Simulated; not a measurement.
# H₃S+ (triplet): the correlation ladder at scale of all distances = 1.107, 6-31G, part 2 of 2

Gaussian basis; 6-31G, core rule «outside noble gas», up to 5 orbitals frozen. Earlier steps stand in the parts before.

### Step 13. CASSCF and NEVPT2, 4 electrons in 4 orbitals

The input, in.yaml:

```yaml
crystal:
  periodic: [false, false, false]
  atoms:
    - {symbol: S, position_ang: [0.000000, -0.043288, 0.000000]}
    - {symbol: H, position_ang: [0.000000, 1.459442, 0.000000]}
    - {symbol: H, position_ang: [0.000000, -0.041173, 1.682781]}
    - {symbol: H, position_ang: [0.000000, -0.041173, -1.682781]}
basis:
  gaussian: {orbitals: 6-31G}
total_charge: 1
magnetization: {spin_polarized: false, initial_magnetization: 2}
correlation: {method: sc_nevpt2, electrons: outside_noble_gas, active_space: {window: {electrons: 4, orbitals: 4}}}
```

Command:

```bash
dft run in.yaml --threads 1 --pin off --events-out ev --progress --plain --max-ram 2393MiB
```

Output, shortened:

```text
Functional definition: HF
  name "HF"
  cite "Fock, Z. Phys. 61, 126 (1930) doi:10.1007/BF01340294"
  parent pbe
[...]
236 factors; integrals over basis functions are off by at most 3.5e-4 eV
[...]
mean field -10849.27922424 eV, -398.7036575851 hartree, gradient 2.9e-6 eV, S^2 2.000000; 2 other end points of the search recorded, 0 dependent functions left out
reference -10849.27922424 eV, -398.7036575851 hartree; 10, 8 occupied and 9, 11 virtual orbitals, 236 factors
state -10850.40666137 eV, -398.7450901355 hartree
state -10850.40666137 eV, -398.7450901355 hartree; corrected -10851.52778472 eV, -398.7862906586 hartree
state -10849.93831316 eV, -398.7278786562 hartree
state -10849.93831316 eV, -398.7278786562 hartree; corrected -10851.43804805 eV, -398.7829928968 hartree
state -10850.40666137 eV, -398.7450901355 hartree; corrected -10851.52778472 eV, -398.7862906586 hartree
Total energy: -10851.52778472 eV, -398.7862906586 hartree
```

Run time: 0.24 s. Hardware: 1 thread of AMD EPYC 7B13, shared host.

From the report: 10 determinants; active occupations 1.93, 1.00, 1.00, 0.07.

### Step 14. CASSCF and MRCISD+Q, 8 electrons in 7 orbitals

Edit in.yaml of step 13 so:

```diff
@@ -11,2 +11,2 @@
 magnetization: {spin_polarized: false, initial_magnetization: 2}
-correlation: {method: sc_nevpt2, electrons: outside_noble_gas, active_space: {window: {electrons: 4, orbitals: 4}}}
+correlation: {method: fic_mrcisd_q, electrons: outside_noble_gas, active_space: {window: {electrons: 8, orbitals: 7}, shells: [{species: H, l: s, shell: 1}, {species: S, l: s, shell: 3}, {species: S, l: p, shell: 3}]}}
```

The command is unchanged.

Output, shortened:

```text
Functional definition: HF
  name "HF"
  cite "Fock, Z. Phys. 61, 126 (1930) doi:10.1007/BF01340294"
  parent pbe
[...]
388 factors; integrals over basis functions are off by at most 9.0e-8 eV
[...]
mean field -10849.27943629 eV, -398.7036653779 hartree, gradient 2.8e-6 eV, S^2 2.000000; 2 other end points of the search recorded, 0 dependent functions left out
reference -10849.27943629 eV, -398.7036653779 hartree; 10, 8 occupied and 9, 11 virtual orbitals, 388 factors
state -10851.24394220 eV, -398.7758596386 hartree
contracted CI cycle   1: correlation 0.00000000 eV, 0.0000000000 hartree, residual 5.72e0 eV
contracted CI cycle   2: correlation -0.61703867 eV, -0.0226757530 hartree, residual 1.01e0 eV
contracted CI cycle   3: correlation -0.63503706 eV, -0.0233371813 hartree, residual 1.74e-1 eV
contracted CI cycle   4: correlation -0.63560080 eV, -0.0233578985 hartree, residual 3.82e-2 eV
contracted CI cycle   5: correlation -0.63562537 eV, -0.0233588014 hartree, residual 8.05e-3 eV
contracted CI cycle   6: correlation -0.63562643 eV, -0.0233588405 hartree, residual 1.61e-3 eV
contracted CI cycle   7: correlation -0.63562647 eV, -0.0233588421 hartree, residual 3.22e-4 eV
state -10851.24394220 eV, -398.7758596386 hartree; corrected -10851.88812495 eV, -398.7995329181 hartree
Total energy: -10851.88812495 eV, -398.7995329181 hartree
Checks for a lower state left out: starts, orbital_swaps
```

Run time: 0.87 s. Hardware: 1 thread of AMD EPYC 7B13, shared host.

From the report: 304 determinants; active occupations 2.00, 1.95, 1.93, 1.00, 1.00, 0.07, 0.05.

### Step 15. CASSCF and NEVPT2, 8 electrons in 7 orbitals

The input, in.yaml:

```yaml
crystal:
  periodic: [false, false, false]
  atoms:
    - {symbol: S, position_ang: [0.000000, -0.043288, 0.000000]}
    - {symbol: H, position_ang: [0.000000, 1.459442, 0.000000]}
    - {symbol: H, position_ang: [0.000000, -0.041173, 1.682781]}
    - {symbol: H, position_ang: [0.000000, -0.041173, -1.682781]}
basis:
  gaussian: {orbitals: 6-31G}
total_charge: 1
magnetization: {spin_polarized: false, initial_magnetization: 2}
correlation: {method: sc_nevpt2, electrons: outside_noble_gas, active_space: {window: {electrons: 8, orbitals: 7}, shells: [{species: H, l: s, shell: 1}, {species: S, l: s, shell: 3}, {species: S, l: p, shell: 3}]}}
```

Same command.

Output:

```text
Functional definition: HF
  name "HF"
  cite "Fock, Z. Phys. 61, 126 (1930) doi:10.1007/BF01340294"
  parent pbe
  exchange = exact_x
  correlation = 0
388 factors; integrals over basis functions are off by at most 9.0e-8 eV
mean field evaluation 1: about -10848.9721 eV, gradient 7.8e0 eV
mean field evaluation 2: about -10848.9773 eV, gradient 7.8e0 eV
mean field evaluation 4: about -10849.2788 eV, gradient 4.3e-1 eV
mean field evaluation 8: about -10849.2794 eV, gradient 5.6e-7 eV
mean field evaluation 16: about -10849.2771 eV, gradient 8.3e-2 eV
mean field -10849.27943629 eV, -398.7036653779 hartree, gradient 2.8e-6 eV, S^2 2.000000; 2 other end points of the search recorded, 0 dependent functions left out
reference -10849.27943629 eV, -398.7036653779 hartree; 10, 8 occupied and 9, 11 virtual orbitals, 388 factors
state -10851.24394220 eV, -398.7758596386 hartree
state -10851.24394220 eV, -398.7758596386 hartree; corrected -10851.75047286 eV, -398.7944742969 hartree
Total energy: -10851.75047286 eV, -398.7944742969 hartree
Checks for a lower state left out: starts, orbital_swaps
```

Run time: 0.42 s. Hardware: 1 thread of AMD EPYC 7B13, shared host.

From the report: 304 determinants; active occupations 2.00, 1.95, 1.93, 1.00, 1.00, 0.07, 0.05.

### Step 16. Full CI

Edit in.yaml of step 15 so:

```diff
@@ -11,2 +11,2 @@
 magnetization: {spin_polarized: false, initial_magnetization: 2}
-correlation: {method: sc_nevpt2, electrons: outside_noble_gas, active_space: {window: {electrons: 8, orbitals: 7}, shells: [{species: H, l: s, shell: 1}, {species: S, l: s, shell: 3}, {species: S, l: p, shell: 3}]}}
+correlation: {method: fci, electrons: outside_noble_gas}
```

Same command.

Output:

```text
Functional definition: HF
  name "HF"
  cite "Fock, Z. Phys. 61, 126 (1930) doi:10.1007/BF01340294"
  parent pbe
  exchange = exact_x
  correlation = 0
388 factors; integrals over basis functions are off by at most 9.0e-8 eV
mean field evaluation 1: about -10848.9721 eV, gradient 7.8e0 eV
mean field evaluation 2: about -10848.9773 eV, gradient 7.8e0 eV
mean field evaluation 4: about -10849.2788 eV, gradient 4.3e-1 eV
mean field evaluation 8: about -10849.2794 eV, gradient 5.6e-7 eV
mean field evaluation 16: about -10849.2771 eV, gradient 8.3e-2 eV
mean field -10849.27943629 eV, -398.7036653779 hartree, gradient 2.8e-6 eV, S^2 2.000000; 2 other end points of the search recorded, 0 dependent functions left out
mean field evaluation 32: about -10849.7253 eV, gradient 5.7e-3 eV
5 core orbitals not correlated: weight in the atoms' cores, before any rotation towards them, 1.000 or more for the frozen orbitals, at most 0.000 for the correlated occupied ones
reference -10849.27943629 eV, -398.7036653779 hartree; 5, 3 occupied and 9, 11 virtual orbitals, 388 factors
state -10851.89416759 eV, -398.7997549808 hartree
Total energy: -10851.89416759 eV, -398.7997549808 hartree
```

Wall time 1.1 s (1 thread of AMD EPYC 7B13, shared host).

From the report: 247,200 determinants, symmetry B1.

### Step 17. How many determinants matter

Natural occupations of the FCI state about the gap (report; correlated orbitals 1 to 10): 1.988, 1.950, 1.927, 1.001, 0.997, 0.072, 0.048, 0.005, 0.005, 0.003. The count of effectively unpaired electrons, Σ n²(2 − n)², is 2.06; a single determinant of this spin has 2.

### Step 18. Misses and costs

The yardstick is full CI for this spin, exact in this basis with these frozen cores. Rows without a time are mean-field rows or come out of runs for another level: lower rungs of the coupled-cluster runs, CASSCF and MRCISD of the multireference runs, or the Hartree-Fock search. The times of RCCSD(T), UCCSD(T) include forces.

Differences are taken before rounding.

| method | energy from the lowest ROHF (kJ/mol) | from FCI (kJ/mol) | time |
| --- | --- | --- | --- |
| ROHF | 0.0 | +252.3 |  |
| UHF | -43.0 | +209.3 |  |
| RMP2 | -182.1 | +70.3 |  |
| UMP2 | -179.1 | +73.2 |  |
| CISD | -239.5 | +12.8 | 0.45 s |
| RCCSD | -248.6 | +3.7 |  |
| UCCSD | -249.1 | +3.2 |  |
| RCCSD(T) | -251.2 | +1.1 | 0.51 s |
| UCCSD(T) | -251.4 | +0.9 | 0.57 s |
| BCCD(T) | -251.3 | +1.0 | 0.51 s |
| RCCSDT | -252.1 | +0.2 |  |
| UCCSDT | -252.2 | +0.1 |  |
| CISDTQ | -252.1 | +0.2 | 0.88 s |
| RCCSDT(Q) | -252.3 | 0.0 | 2.5 s |
| UCCSDT(Q) | -252.3 | 0.0 | 2.7 s |
| RCCSDTQ | -252.3 | 0.0 | 14 s |
| UCCSDTQ | -252.3 | 0.0 | 17 s |
| CASSCF pair | -108.8 | +143.5 |  |
| NEVPT2 pair | -217.0 | +35.4 | 0.24 s |
| CASSCF valence | -189.6 | +62.7 |  |
| NEVPT2 valence | -238.4 | +13.9 | 0.42 s |
| MRCISD valence | -250.9 | +1.4 |  |
| MRCISD+Q valence | -251.7 | +0.6 | 0.87 s |
| FCI | -252.3 | 0 | 1.1 s |

Among the levels timed on like hardware and quicker than the yardstick, those that no quicker one beats, quickest first: NEVPT2 pair (0.24 s, +35.4 kJ/mol); NEVPT2 valence (0.42 s, +13.9 kJ/mol); CISD (0.45 s, +12.8 kJ/mol); BCCD(T) (0.51 s, +1.0 kJ/mol); UCCSD(T) (0.57 s, +0.9 kJ/mol); MRCISD+Q valence (0.87 s, +0.6 kJ/mol); CISDTQ (0.88 s, +0.2 kJ/mol). Runs this short are mostly start-up, so their order is noise.

Not comparable, so not listed: CASSCF and MRCISD+Q, 4 electrons in 4 orbitals (they don't share determinant, frozen orbitals or solution with the rows shown, or repeat one).

The program flags RCCSD(T), BCCD(T), RCCSDT(Q), RCCSDTQ as in doubt (see the logs), so those rows may rest on another solution.

### Step 19. Results

The summary covers parts 1 to 2.

```
                         quantity                                                                                                                                        value
          FCI from the ROHF energy                                                                                                                                   -2.6149 eV
                    RMP2 from FCI                                                                                                                                 +70.3 kJ/mol
                    UMP2 from FCI                                                                                                                                 +73.2 kJ/mol
                   RCCSD from FCI                                                                                                                                  +3.7 kJ/mol
                RCCSD(T) from FCI                                                                                                                                  +1.1 kJ/mol
                UCCSD(T) from FCI                                                                                                                                  +0.9 kJ/mol
               RCCSDT(Q) from FCI                                                                                                                                   0.0 kJ/mol
               UCCSDT(Q) from FCI                                                                                                                                   0.0 kJ/mol
             NEVPT2 pair from FCI                                                                                                                                 +35.4 kJ/mol
          NEVPT2 valence from FCI                                                                                                                                 +13.9 kJ/mol
        MRCISD+Q valence from FCI                                                                                                                                  +0.6 kJ/mol
levels within 1 kcal/mol (43 meV)  RCCSD, UCCSD, RCCSD(T), UCCSD(T), BCCD(T), RCCSDT, UCCSDT, CISDTQ, RCCSDT(Q), UCCSDT(Q), RCCSDTQ, UCCSDTQ, MRCISD valence, MRCISD+Q valence
                    T1 diagnostic                                                                                                                                        0.029
   effectively unpaired electrons                                                                                                                                         2.06
```

In words: RCCSD(T) misses by +1.1 kJ/mol, 0.4 % of the correlation energy. One determinant dominates. Of the multireference levels listed MRCISD+Q valence comes nearest in total energy (+0.6 kJ/mol), which doesn't show that its space is the better one. These misses are within one basis, not against nature; the frozen cores of restricted and unrestricted runs differ, which can shift their rows.

Levels on UHF freeze UHF's core orbitals, full CI those of ROHF, so the U rows can settle a little off it for that reason alone.

With open shells the CI space here admits some higher excitations, so it is larger than plain CISD.
